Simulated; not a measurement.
# CHBSi (singlet): one geometry, many settings

Aim: run CHBSi (singlet) at one geometry under a spread of methods and options, and see what each costs and gives.

Method: the settings change from run to run; program: unnamed code, Gaussian basis.

16 further runs of the same task are left out: 8 that didn't finish, 8 set aside as unsound or not needed.

### Step 1. The system

The geometry is a PBE0/def2-TZVP stationary point (not a proven minimum).

4 atoms, charge 0, spin multiplicity 1.

Atoms are counted from 1 here; the program's logs count them from 0.

Bond lengths: B1–Si2 1.815 Å, B1–C3 1.407 Å, Si2–C3 1.732 Å, Si2–H4 1.493 Å. Angles: Si2–B1–C3 63.6°, B1–Si2–C3 46.7°, B1–Si2–H4 165.7°, C3–Si2–H4 147.6°, B1–C3–Si2 69.8°.

### Step 2. BCCD on UHF/def2-SVP

File in.yaml:

```yaml
crystal:
  periodic: [false, false, false]
  atoms:
    - {symbol: B, position_ang: [0.000000, 0.715616, 0.992391]}
    - {symbol: Si, position_ang: [0.000000, 0.025459, -0.685824]}
    - {symbol: C, position_ang: [0.000000, -0.688224, 0.892036]}
    - {symbol: H, position_ang: [0.000000, -0.184056, -2.163841]}
basis:
  gaussian: {orbitals: def2-SVP}
magnetization: {spin_polarized: true, initial_magnetization: 0}
correlation: {method: bccd, electrons: outside_noble_gas}
scf: {lower_state_search: full}
```

Command:

```console
> dft run in.yaml --threads 1 --pin off --events-out ev --progress --plain --max-ram 2393MiB
```

What it wrote, cut to the lines that bear on the results:

```text
Functional definition: HF
  name "HF"
  cite "Fock, Z. Phys. 61, 126 (1930) doi:10.1007/BF01340294"
  parent pbe
[...]
507 factors; integrals over basis functions are off by at most 1.0e-3 eV
[...]
mean field -9570.45322577 eV, -351.7076689610 hartree, gradient 2.4e-6 eV, S^2 0.849844; 18 other end points of the search recorded, 0 dependent functions left out
determinant -9570.45322577 eV, -351.7076689610 hartree, with singles and doubles -9578.47841936 eV, -352.0025893856 hartree
determinant -9568.22540572 eV, -351.6257980841 hartree, with singles and doubles -9576.81195126 eV, -351.9413478125 hartree
determinant -9568.05525658 eV, -351.6195452184 hartree, with singles and doubles -9576.01569227 eV, -351.9120858345 hartree
determinant -9567.43760753 eV, -351.5968470347 hartree, with singles and doubles -9574.92190875 eV, -351.8718900315 hartree
7 core orbitals not correlated: weight in the atoms' cores, before any rotation towards them, 1.000 or more for the frozen orbitals, at most 0.000 for the correlated occupied ones
reference -9570.45322577 eV, -351.7076689610 hartree; 6, 6 occupied and 38, 38 virtual orbitals, 507 factors
second order -7.13969792 eV of doubles, -0.00000000 eV of singles
cycle   1  -8.02490403 eV  change    2.9e-4 eV  update   4.0e-2
[...]
cycle  24  -8.12418899 eV  change    1.2e-6 eV  update   2.4e-6
WARN: the results are in doubt because among natural orbitals full CI differs from the method by -0.129 eV
Total energy: -9578.57741476 eV, -352.0062273996 hartree
In doubt: among natural orbitals full CI differs from the method by -0.129 eV
```

Wall time 6 s (1 thread of Intel Xeon 6975P-C, shared host).

From the report: ⟨S²⟩ of the determinant 0.850 (pure singlet: 0.00); correlation -8.1242 eV; largest double amplitude 0.15. The determinant is far from a pure spin state, so its energy mixes those of several spin states (harmless only where they are near-degenerate, as at dissociation). The program marks this result as in doubt; its last lines say why.

### Step 3. CCSD(T) on UHF/cc-pVDZ

in.yaml: that of step 2 with these lines changed.

```diff
@@ -8,5 +8,5 @@
 basis:
-  gaussian: {orbitals: def2-SVP}
+  gaussian: {orbitals: cc-pVDZ}
 magnetization: {spin_polarized: true, initial_magnetization: 0}
-correlation: {method: bccd, electrons: outside_noble_gas}
+correlation: {method: ccsd_t, electrons: outside_noble_gas}
 scf: {lower_state_search: full}
```

The command is unchanged.

What it wrote, cut to the lines that bear on the results:

```text
Functional definition: HF
  name "HF"
  cite "Fock, Z. Phys. 61, 126 (1930) doi:10.1007/BF01340294"
  parent pbe
[...]
493 factors; integrals over basis functions are off by at most 9.4e-4 eV
[...]
mean field -9574.36859101 eV, -351.8515559795 hartree, gradient 1.7e-6 eV, S^2 0.845279; 20 other end points of the search recorded, 0 dependent functions left out
determinant -9574.36859101 eV, -351.8515559795 hartree, with singles and doubles -9582.34686652 eV, -352.1447521967 hartree
determinant -9572.29056789 eV, -351.7751900384 hartree, with singles and doubles -9580.81441987 eV, -352.0884358208 hartree
determinant -9572.02966212 eV, -351.7656019280 hartree, with singles and doubles -9579.97116779 eV, -352.0574468787 hartree
determinant -9571.43459644 eV, -351.7437336679 hartree, with singles and doubles -9578.88089035 eV, -352.0173799216 hartree
determinant -9573.77827600 eV, -351.8298623030 hartree, with singles and doubles -9582.48031758 eV, -352.1496564328 hartree
7 core orbitals not correlated: weight in the atoms' cores, before any rotation towards them, 1.000 or more for the frozen orbitals, at most 0.000 for the correlated occupied ones
reference -9574.36859101 eV, -351.8515559795 hartree; 6, 6 occupied and 38, 38 virtual orbitals, 493 factors
second order -7.09834754 eV of doubles, -0.00000000 eV of singles
cycle   1  -7.98191343 eV  change   -3.6e-3 eV  update   1.3e-2
[...]
cycle  13  -8.05545474 eV  change    1.0e-5 eV  update   7.4e-6
perturbative correction -0.53103158 eV, -0.0195150505 hartree
WARN: the results are in doubt because among natural orbitals full CI differs from the method by -0.087 eV
Total energy: -9582.95507733 eV, -352.1671035316 hartree
In doubt: among natural orbitals full CI differs from the method by -0.087 eV
```

Wall time 5.5 s (1 thread of Intel Xeon 6975P-C, shared host).

From the report: ⟨S²⟩ of the determinant 0.845 (pure singlet: 0.00); correlation -8.5865 eV; T1 0.075; largest double amplitude 0.10. The determinant is far from a pure spin state, so its energy mixes those of several spin states (harmless only where they are near-degenerate, as at dissociation). The program marks this result as in doubt; its last lines say why.

### Step 4. NEVPT4(SD)(4,4)/6-31G

File in.yaml:

```yaml
crystal:
  periodic: [false, false, false]
  atoms:
    - {symbol: B, position_ang: [0.000000, 0.715616, 0.992391]}
    - {symbol: Si, position_ang: [0.000000, 0.025459, -0.685824]}
    - {symbol: C, position_ang: [0.000000, -0.688224, 0.892036]}
    - {symbol: H, position_ang: [0.000000, -0.184056, -2.163841]}
basis:
  gaussian: {orbitals: 6-31G}
correlation: {method: fic_nevpt4_sd, electrons: outside_noble_gas, active_space: {window: {electrons: 4, orbitals: 4}, states: [{multiplicity: 1, weights: [1, 1, 1]}]}}
scf: {lower_state_search: off}
```

Same command.

What it wrote, cut to the lines that bear on the results:

```text
Functional definition: HF
  name "HF"
  cite "Fock, Z. Phys. 61, 126 (1930) doi:10.1007/BF01340294"
  parent pbe
[...]
738 factors; integrals over basis functions are off by at most 2.1e-7 eV
[...]
mean field -9570.89190864 eV, -351.7237902590 hartree, gradient 2.7e-6 eV, S^2 0.000000; 0 other end points of the search recorded, 0 dependent functions left out
reference -9570.89190864 eV, -351.7237902590 hartree; 13, 13 occupied and 20, 20 virtual orbitals, 738 factors
state -9571.85095751 eV, -351.7590346549 hartree
state -9568.82838676 eV, -351.6479572286 hartree
state -9568.58980941 eV, -351.6391896728 hartree
state -9571.85095751 eV, -351.7590346549 hartree; corrected -9577.54300120 eV, -351.9682134023 hartree
state -9568.82838676 eV, -351.6479572286 hartree; corrected -9574.73594921 eV, -351.8650561443 hartree
state -9568.58980941 eV, -351.6391896728 hartree; corrected -9574.38115361 eV, -351.8520176465 hartree
Total energy: -9575.55336801 eV, -351.8950957310 hartree
Checks for a lower state left out: stability, starts, cluster_reference, orbital_swaps, neighbouring_geometries, increment
```

Run time: 0.78 s. Hardware: 1 thread of Intel Xeon 6975P-C, shared host.

From the report: 36 determinants; active occupations (of the averaged states) 1.83, 1.30, 0.49, 0.37.

### Step 5. BCCD(T)/cc-pVDZ

File in.yaml:

```yaml
crystal:
  periodic: [false, false, false]
  atoms:
    - {symbol: B, position_ang: [0.000000, 0.715616, 0.992391]}
    - {symbol: Si, position_ang: [0.000000, 0.025459, -0.685824]}
    - {symbol: C, position_ang: [0.000000, -0.688224, 0.892036]}
    - {symbol: H, position_ang: [0.000000, -0.184056, -2.163841]}
basis:
  gaussian: {orbitals: cc-pVDZ}
magnetization: {spin_polarized: true, initial_magnetization: 0}
hamiltonian: {xc: {name: B3LYP}}
correlation: {method: bccd_t, electrons: outside_noble_gas}
accuracy: high
scf: {lower_state_search: light}
output: {forces: true}
```

The command is unchanged.

What it wrote, cut to the lines that bear on the results:

```text
Functional definition: B3LYP
  name "B3LYP"
  cite "Stephens, Devlin, Chabalowski & Frisch, J. Phys. Chem. 98, 11623 (1994) doi:10.1021/j100096a001"
  cite "Becke, Phys. Rev. A 38, 3098 (1988) doi:10.1103/PhysRevA.38.3098"
  cite "Lee, Yang & Parr, Phys. Rev. B 37, 785 (1988) doi:10.1103/PhysRevB.37.785"
  cite "Vosko, Wilk & Nusair, Can. J. Phys. 58, 1200 (1980) doi:10.1139/p80-159"
[...]
1117 factors; integrals over basis functions are off by at most 3.1e-9 eV
[...]
mean field -9601.43862303 eV, -352.8463613076 hartree, gradient 4.8e-8 eV, S^2 0.208023; 4 other end points of the search recorded, 0 dependent functions left out
7 core orbitals not correlated: weight in the atoms' cores, before any rotation towards them, 1.000 or more for the frozen orbitals, at most 0.000 for the correlated occupied ones
reference -9573.52163549 eV, -351.8204309383 hartree; 6, 6 occupied and 38, 38 virtual orbitals, 1117 factors
second order -8.41536679 eV of doubles, -0.30960037 eV of singles
cycle   1  -8.36573467 eV  change    3.5e-1 eV  update   1.1e-1
[...]
cycle  39  -8.84255592 eV  change  -6.3e-10 eV  update   1.5e-9
perturbative correction -0.63756435 eV, -0.0234300576 hartree
[...]
Total energy: -9583.00175576 eV, -352.1688189323 hartree
Atom 0 at     0.000000     0.715616     0.992391 Å, force    -0.000000     1.942402     1.322488 eV/Å
Atom 1 at     0.000000     0.025459    -0.685824 Å, force     0.000000    -0.037933    -1.803572 eV/Å
Atom 2 at     0.000000    -0.688224     0.892036 Å, force    -0.000000    -1.827266     0.637141 eV/Å
Atom 3 at     0.000000    -0.184056    -2.163841 Å, force    -0.000000    -0.077202    -0.156056 eV/Å
Dipole moment:    -0.000000     0.104097    -0.666615 e Å
```

Wall time 25 s (1 thread of Intel Xeon 6975P-C, shared host); peak memory 0.46 GiB.

From the report: ⟨S²⟩ of the determinant 0.208 (pure singlet: 0.00); correlation -9.4801 eV; largest double amplitude 0.15.

### Step 6. CCSDT on UHF/6-31G

in.yaml: that of step 5 with these lines changed.

```diff
@@ -8,8 +8,6 @@
 basis:
-  gaussian: {orbitals: cc-pVDZ}
+  gaussian: {orbitals: 6-31G}
 magnetization: {spin_polarized: true, initial_magnetization: 0}
-hamiltonian: {xc: {name: B3LYP}}
-correlation: {method: bccd_t, electrons: outside_noble_gas}
+correlation: {method: ccsdt, electrons: outside_noble_gas}
 accuracy: high
-scf: {lower_state_search: light}
 output: {forces: true}
```

Same command.

What it wrote, cut to the lines that bear on the results:

```text
Functional definition: HF
  name "HF"
  cite "Fock, Z. Phys. 61, 126 (1930) doi:10.1007/BF01340294"
  parent pbe
[...]
795 factors; integrals over basis functions are off by at most 3.7e-9 eV
[...]
mean field -9571.70558126 eV, -351.7536921764 hartree, gradient 3.0e-8 eV, S^2 0.943426; 14 other end points of the search recorded, 0 dependent functions left out
determinant -9571.70558126 eV, -351.7536921764 hartree, with singles and doubles -9577.23524526 eV, -351.9569035802 hartree
determinant -9569.39250936 eV, -351.6686883518 hartree, with singles and doubles -9575.69139920 eV, -351.9001682840 hartree
determinant -9569.38325504 eV, -351.6683482617 hartree, with singles and doubles -9574.91257126 eV, -351.8715468848 hartree
determinant -9568.33544634 eV, -351.6298420023 hartree, with singles and doubles -9573.27939520 eV, -351.8115287717 hartree
determinant -9570.89190866 eV, -351.7237902598 hartree, with singles and doubles -9577.36995765 eV, -351.9618541692 hartree
7 core orbitals not correlated: weight in the atoms' cores, before any rotation towards them, 1.000 or more for the frozen orbitals, at most 0.000 for the correlated occupied ones
reference -9571.70558126 eV, -351.7536921764 hartree; 6, 6 occupied and 20, 20 virtual orbitals, 795 factors
second order -4.69350921 eV of doubles, -0.00000000 eV of singles
cycle   1  -4.93697308 eV  change   -2.4e-1 eV  update   1.2e-1
[...]
cycle  45  -6.11546098 eV  change   6.1e-10 eV  update  1.2e-10
[...]
Total energy: -9577.82104224 eV, -351.9784312222 hartree
Atom 0 at     0.000000     0.715616     0.992391 Å, force    -0.000000     2.113689     2.065612 eV/Å
Atom 1 at     0.000000     0.025459    -0.685824 Å, force     0.000000     0.200377    -3.426918 eV/Å
Atom 2 at     0.000000    -0.688224     0.892036 Å, force     0.000000    -2.194567     1.743971 eV/Å
Atom 3 at     0.000000    -0.184056    -2.163841 Å, force    -0.000000    -0.119499    -0.382665 eV/Å
Dipole moment:    -0.000000     0.108971    -0.600409 e Å
```

Wall time 40 s (1 thread of Intel Xeon 6975P-C, shared host); peak memory 0.52 GiB.

From the report: ⟨S²⟩ of the determinant 0.943 (pure singlet: 0.00); correlation -6.1155 eV; T1 0.114; largest double amplitude 0.24. The determinant is far from a pure spin state, so its energy mixes those of several spin states (harmless only where they are near-degenerate, as at dissociation).

### Step 7. All runs side by side

 † marks a result that the program doubts.

```csv
level,correlated,functions,energy (eV),time
BCCD on UHF/def2-SVP †,outside noble gas,51,-9578.5774,6 s
CCSD(T) on UHF/cc-pVDZ †,outside noble gas,51,-9582.9551,5.5 s
"NEVPT4(SD)(4,4)/6-31G (mean of several states)",outside noble gas,33,-9575.5534,0.78 s
BCCD(T)/cc-pVDZ (on B3LYP orbitals),outside noble gas,51,-9583.0018,25 s
CCSDT on UHF/6-31G,outside noble gas,33,-9577.8210,40 s
```

### Step 8. Outcome

| quantity | value |
| --- | --- |
| runs | 5 |
| quickest | NEVPT4(SD)(4,4)/6-31G (mean of several states), 0.78 s |
| slowest | CCSDT on UHF/6-31G, 40 s |

Total energies in different bases, with other cores or another treatment of relativity can't be set against each other. CCSDT on UHF/6-31G took 51 times as long as NEVPT4(SD)(4,4)/6-31G (mean of several states); the jobs differ in more than the method.
